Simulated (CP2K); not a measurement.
# C3H4O2 (methylglyoxal): a chain of runs

We compute a structure relaxation (AM1), then a short trajectory (AM1) of C3H4O2 (methylglyoxal). 

Program for the calculation: CP2K 2026.2.

2 further runs of the same task are left out: 1 that didn't finish, 1 set aside as unsound or not needed.

**Experimental background.**

CRC Handbook of Chemistry and Physics quotes, for the gas at 298.15 K: heat of formation -64.8 kcal/mol.

How close the calculation comes is told below.

## Step 1: Starting point

C3H4O2 has 9 atoms, charge 0, and is taken as a singlet. As SMILES, `CC(=O)C=O`. The coordinates come from a GFN2-xTB relaxation. This is one conformer, not always the lowest. The run starts from this shape.

Bond lengths: C1–C2 1.494 Å, C2–O3 1.205 Å, C2–C4 1.530 Å, C4–O5 1.197 Å, C1–H6 1.089 Å, C1–H7 1.086 Å, C1–H8 1.089 Å, C4–H9 1.105 Å. Some angles: C1–C2–O3 125.7°, C1–C2–C4 114.4°, O3–C2–C4 119.9°, C2–C4–O5 124.2°, C2–C1–H6 109.1°, C2–C1–H7 110.9°, C2–C1–H8 109.0°, C2–C4–H9 112.8°, O5–C4–H9 122.9°, H6–C1–H7 110.4°.

## Step 2: A structure relaxation at AM1 (run 1)

File molecule.xyz:

```xyz
9

C     -0.025470    -0.955320    -0.644040
C      0.488120    -0.046210     0.424730
O      1.424530    -0.270780     1.148340
C     -0.282950     1.268720     0.561600
O     -1.250280     1.553020    -0.084420
H     -1.076470    -1.167950    -0.455360
H      0.547410    -1.877280    -0.676990
H      0.030040    -0.443020    -1.603230
H      0.145060     1.938830     1.329360
```

File qs.inp:

```
&FORCE_EVAL
  METHOD QUICKSTEP
  &DFT
    &QS
      METHOD AM1
      EPS_DEFAULT 1.0E-10
      &SE
        &COULOMB
          CUTOFF [angstrom] 50
          RC_RANGE [angstrom] 0
        &END COULOMB
        &EXCHANGE
          CUTOFF [angstrom] 50
          RC_RANGE [angstrom] 0
        &END EXCHANGE
      &END SE
    &END QS
    &POISSON
      PERIODIC NONE
      POISSON_SOLVER ANALYTIC
    &END POISSON
    &SCF
      SCF_GUESS ATOMIC
      EPS_SCF 1.0E-06
      MAX_SCF 100
      ADDED_MOS 2
      &DIAGONALIZATION
        ALGORITHM STANDARD
      &END DIAGONALIZATION
      &MIXING
        METHOD DIRECT_P_MIXING
        ALPHA 0.4
      &END MIXING
    &END SCF
    &PRINT
      &MOMENTS
        PERIODIC F
        REFERENCE COM
        MAX_MOMENT 1
      &END MOMENTS
      &MULLIKEN OFF
      &END MULLIKEN
      &HIRSHFELD OFF
      &END HIRSHFELD
    &END PRINT
  &END DFT
  &SUBSYS
    &CELL
      ABC 14.7 15.8 14.9
      PERIODIC NONE
    &END CELL
    &TOPOLOGY
      COORD_FILE_NAME molecule.xyz
      COORD_FILE_FORMAT XYZ
      &CENTER_COORDINATES
      &END CENTER_COORDINATES
    &END TOPOLOGY
  &END SUBSYS
&END FORCE_EVAL

&MOTION
  &GEO_OPT
    OPTIMIZER BFGS
    MAX_ITER 100
    MAX_FORCE 4.5E-04
    RMS_FORCE 3.0E-04
  &END GEO_OPT
  &PRINT
    &TRAJECTORY
      &EACH
        GEO_OPT 1
      &END EACH
    &END TRAJECTORY
    &FORCES ON
      &EACH
        GEO_OPT 1
      &END EACH
    &END FORCES
    &RESTART OFF
    &END RESTART
    &RESTART_HISTORY OFF
    &END RESTART_HISTORY
  &END PRINT
&END MOTION

&GLOBAL
  PROJECT_NAME qs
  RUN_TYPE GEO_OPT
  PRINT_LEVEL LOW
&END GLOBAL
```

Started as:

```
$ OMP_NUM_THREADS=1 cp2k.psmp -i qs.inp -o qs.out
```

Standard output (excerpt; [...] marks lines left out):

```text
CP2K| version string:                                       CP2K version 2026.2
[...]
 GLOBAL| Method name                                                        CP2K
[...]
 GLOBAL| Run type                                                        GEO_OPT
[...]
                             - Atoms:                                          9
[...]
                             - Spherical basis functions:                     24
[...]
 Number of electrons:                                                         28
[...]
     1 P_Mix/Diag. 0.40E+00    0.0     0.78267348       -32.0536387432 -3.21E+01
[...]
  *** SCF run converged in    18 steps ***
[...]
 ENERGY| Total FORCE_EVAL ( QS ) energy [hartree]            -39.667240936453709
[...]
 OPT| Step number                                                              0
[...]
 OPT| Total energy [hartree]                                      -39.6672409365
[...]
 OPT| Step number                                                              5
[...]
 OPT| Total energy [hartree]                                      -39.6729351251
[...]
 OPT| Step number                                                              6
[...]
 OPT| Total energy [hartree]                                      -39.6729391373
[...]
 ***                    GEOMETRY OPTIMIZATION COMPLETED                      ***
[...]
     9 DIIS/Diag.  0.38E-06    0.0     0.00000055       -39.6729391373 -8.12E-12
  *** SCF run converged in     9 steps ***
  Core-core repulsion energy [eV]:                           2025.44070235104414
  Core Hamiltonian energy [eV]:                             -1736.19917693401089
  Two-electron integral energy [eV]:                        -2737.59420200028308
  Electronic energy [eV]:                                   -3104.99627793415220
  Total energy [eV]:                                        -1079.55557558310807
  Atomic reference energy [eV]:                              1076.66647403883530
  Heat of formation [kcal/mol]:                               -66.62426963154452
[...]
 SE_DIPOLE| Moment [Debye]          0.22002077       0.27265915       0.52016539
 SE_DIPOLE| Derivative [a.u.]       0.00000000       0.00000000       0.00000000
 ENERGY| Total FORCE_EVAL ( QS ) energy [hartree]            -39.672939137308909
[...]
```

Run time: 0.32 s. Hardware: 1 thread of Arm Neoverse V2, shared host.

The path in brief:

| step | energy from the first frame kept (eV) | largest force (eV/Å) |
| --- | --- | --- |
| 1 | 0.0000 | 0.5441 |
| 2 | -0.0081 | 0.1024 |
| 3 | -0.0085 | 0.0727 |
| 4 | -0.0087 | 0.0370 |
| 5 | -0.0087 | 0.0383 |
| 6 | -0.0088 | 0.0121 |
| 7 | -0.0088 | 0.0121 |

After the run. Bond lengths: C1–C2 1.487 Å, C2–O3 1.233 Å, C2–C4 1.514 Å, C4–O5 1.228 Å, C1–H6 1.119 Å, C1–H7 1.116 Å, C1–H8 1.119 Å, C4–H9 1.112 Å. Some angles: C1–C2–O3 124.1°, C1–C2–C4 116.3°, O3–C2–C4 119.5°, C2–C4–O5 122.2°, C2–C1–H6 109.4°, C2–C1–H7 111.2°, C2–C1–H8 109.3°, C2–C4–H9 114.9°, O5–C4–H9 122.9°, H6–C1–H7 109.5°.

[end of part 1 of 2]
